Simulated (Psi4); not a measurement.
# C4H6 (methylenecyclopropane): B3LYP/def2-SVP

Aim: the energy change on altering one bond length of C4H6 (methylenecyclopropane) at B3LYP/def2-SVP, from 2 runs. 

The calculation is run with Psi4 1.11.

**Measured values to compare with.**

From NIST CCCBDB, for the gas: dipole moment 0.4 D.

How close the calculation comes is told below.

## (1) The system as given

C4H6: 10 atoms, total charge 0, spin state singlet. SMILES: `C=C1CC1`. Geometry: relaxed at PBE0-D4/def2-TZVP.

Bond lengths: C1–C2 1.314 Å, C2–C3 1.458 Å, C2–C4 1.458 Å, C3–C4 1.528 Å, C1–H5 1.085 Å, C1–H6 1.085 Å, C3–H7 1.085 Å, C3–H8 1.085 Å, C4–H9 1.085 Å, C4–H10 1.085 Å. Some angles: C1–C2–C3 148.4°, C1–C2–C4 148.4°, C3–C2–C4 63.2°, C2–C3–C4 58.4°, C2–C4–C3 58.4°, C2–C1–H5 121.2°, C2–C1–H6 121.2°, C2–C3–H7 118.7°, C2–C3–H8 118.7°, C4–C3–H7 117.7°.

## (2) The energy at B3LYP/def2-SVP

The input, run.py:

```python
import psi4

psi4.set_memory('2200 MB')
psi4.set_num_threads(1)
psi4.core.set_output_file('c4h6.out', False)

molecule = psi4.geometry("""
0 1
C
C 1 1.314463
C 2 1.458028 1 148.38186
C 2 1.457992 1 148.42113 3 -179.97703
H 1 1.084787 2 121.23259 4 -179.99495
H 1 1.084785 5 117.52188 2 -179.99236
H 3 1.085266 2 118.69947 1 -73.37819
H 3 1.085277 7 114.39593 2 -148.15507
H 4 1.085275 2 118.69993 1 -73.4053
H 4 1.085274 9 114.39247 2 -148.15121
symmetry c1
no_reorient
no_com
""")

psi4.set_options({
    'reference': 'rks',
    'puream': True,
    'e_convergence': 1e-09,
    'd_convergence': 1e-08,
    'scf_type': 'pk',
    'dft_radial_points': 99,
    'dft_spherical_points': 590,
})

e_tot, wfn = psi4.energy('b3lyp/def2-SVP', molecule=molecule, return_wfn=True)
print('E =', round(e_tot, 9))
```

Command:

```bash
$ python run.py
```

c4h6.out:

```text
[...]
  Running in c1 symmetry.
[...]
  Nuclear repulsion =  109.841319143534520
[...]
  Multiplicity = 1
[...]
  Nalpha       = 15
  Nbeta        = 15
[...]
    Number of basis functions: 86
[...]
   @RKS iter   1:  -155.50764966517653   -2.16675e-02   8.81751e-03 DIIS/ADIIS
[...]
   @RKS iter  10:  -155.85138953449993   -4.86011e-12   1.85913e-09 DIIS
[...]
    Orbital Energies [Eh]
    ---------------------
    Doubly Occupied:
       1A    -10.195867     2A    -10.193567     3A    -10.193493
       4A    -10.180719     5A     -0.863117     6A     -0.711681
       7A     -0.603400     8A     -0.531094     9A     -0.480697
      10A     -0.467927    11A     -0.433280    12A     -0.372588
      13A     -0.313193    14A     -0.295108    15A     -0.261369
[...]
  @RKS Final Energy:  -155.85138953449993
   => Energetics <=
    Nuclear Repulsion Energy =            109.8413191435345198
    One-Electron Energy =                -425.2833728558931057
    Two-Electron Energy =                 178.9334190034158212
    DFT Exchange-Correlation Energy =     -19.3427548255571686
    Empirical Dispersion Energy =           0.0000000000000000
    VV10 Nonlocal Energy =                  0.0000000000000000
    Total Energy =                       -155.8513895344999298
[...]
 Multipole Moments:
 ------------------------------------------------------------------------------------
     Multipole            Electronic (a.u.)      Nuclear  (a.u.)        Total (a.u.)
 ------------------------------------------------------------------------------------
 L = 1.  Multiply by 2.5417464519 to convert [e a0] to [Debye]
 Dipole X            :          0.0002493           -0.0003255           -0.0000762
 Dipole Y            :          0.0007130           -0.0007444           -0.0000314
 Dipole Z            :         -0.4007109            0.5534917            0.1527808
 Magnitude           :                                                    0.1527809
[...]
```

On the terminal:

```text
E = -155.851389534
```

It took 24 s on 1 thread of Intel Xeon at 2.60GHz (Ice Lake), shared host; peak memory 0.94 GiB.

## (3) The distorted shape: energy and gradient at B3LYP/def2-SVP

The input, input.dat:

```
memory 2200 mb

molecule geom {
  0 1
  C
  C 1 1.314463
  C 2 1.458028 1 148.38186
  C 2 1.457992 1 148.42113 3 -179.97703
  H 1 1.084787 2 121.23259 4 -179.99495
  H 1 1.084785 5 117.52188 2 -179.99236
  H 3 1.4108 2 118.69945 1 -73.3782
  H 3 1.085277 7 114.39596 2 -148.15507
  H 4 1.085275 2 118.69993 1 -73.4053
  H 4 1.085274 9 114.39247 2 -148.15121
  units angstrom
  symmetry c1
}

set basis def2-SVP
set reference rks
set puream true
set e_convergence 1e-09
set d_convergence 1e-08
set scf_type pk
set dft_radial_points 99
set dft_spherical_points 590

result, w = gradient('b3lyp', return_wfn=True)
oeprop(w, 'MAYER_INDICES', 'LOWDIN_CHARGES', 'QUADRUPOLE')
```

Command:

```bash
$ psi4 -n 1 input.dat output.dat
```

output.dat (excerpt; [...] marks lines left out):

```text
[...]
  Running in c1 symmetry.
[...]
  Nuclear repulsion =  108.714683600712178
[...]
  Multiplicity = 1
[...]
  Nalpha       = 15
  Nbeta        = 15
[...]
    Number of basis functions: 86
[...]
   @RKS iter   1:  -155.44479788283877   -5.79516e-02   9.02977e-03 DIIS/ADIIS
[...]
   @RKS iter  12:  -155.81639276128615   -9.37916e-13   1.43623e-09 DIIS
[...]
    Orbital Energies [Eh]
    ---------------------
    Doubly Occupied:
       1A    -10.218024     2A    -10.198734     3A    -10.196479
       4A    -10.183799     5A     -0.863809     6A     -0.713779
       7A     -0.593606     8A     -0.525563     9A     -0.474446
      10A     -0.460603    11A     -0.434180    12A     -0.352664
      13A     -0.314426    14A     -0.295554    15A     -0.262227
[...]
  @RKS Final Energy:  -155.81639276128615
   => Energetics <=
    Nuclear Repulsion Energy =            108.7146836007121777
    One-Electron Energy =                -423.0290124224698616
    Two-Electron Energy =                 177.7676576033948663
    DFT Exchange-Correlation Energy =     -19.2697215429233424
    Empirical Dispersion Energy =           0.0000000000000000
    VV10 Nonlocal Energy =                  0.0000000000000000
    Total Energy =                       -155.8163927612861528
[...]
  -Total Gradient:
     Atom            X                  Y                   Z
    ------   -----------------  -----------------  -----------------
       1       -0.000341600813     0.000029149733     0.008060523891
       2        0.003085813548     0.004663536565    -0.006174258343
       3        0.072699676229     0.034381020865    -0.020697248305
       4        0.002510611871     0.001817769492    -0.003163745680
       5        0.000537602046     0.005704456770     0.003746212695
       6       -0.000484534040    -0.005718455212     0.003813966240
       7       -0.075112997183    -0.039684435969     0.023904576146
       8       -0.002312442446     0.007476735546    -0.004265231591
       9       -0.006429645276    -0.004091682430    -0.003246636844
      10        0.005847451840    -0.004578112022    -0.001978101103
[...]
 Multipole Moments:
[...]
```

It took 33 s on 1 thread of Intel Xeon at 2.60GHz (Ice Lake), shared host; peak memory 0.94 GiB.

## (4) What came out

At B3LYP/def2-SVP:

| quantity | value |
| --- | --- |
| first shape: total energy | -155.85139 Eh |
| first shape: dipole moment | 0.39 D |
| first shape: HOMO energy | -7.11 eV |
| first shape: LUMO energy | 0.13 eV |
| first shape: HOMO–LUMO gap | 7.24 eV |
| distorted shape: total energy | -155.81639 Eh |
| distorted shape: dipole moment | 0.33 D |
| distorted shape: HOMO energy | -7.14 eV |
| distorted shape: LUMO energy | -0.35 eV |
| distorted shape: HOMO–LUMO gap | 6.78 eV |
| distorted shape: largest force on an atom | 4.538 eV/Å |
| energy change with the C3–H7 bond stretched from 1.085 to 1.411 Å | 0.952 eV |

In words: With the C3–H7 bond stretched from 1.085 to 1.411 Å the energy rises by 0.95 eV (22.0 kcal/mol). The first shape isn't relaxed at this level, so the change isn't measured from a minimum. Experiment gives 0.40 D for the dipole moment (NIST CCCBDB), so the computed value is 0.01 D (2.9 %) too low.
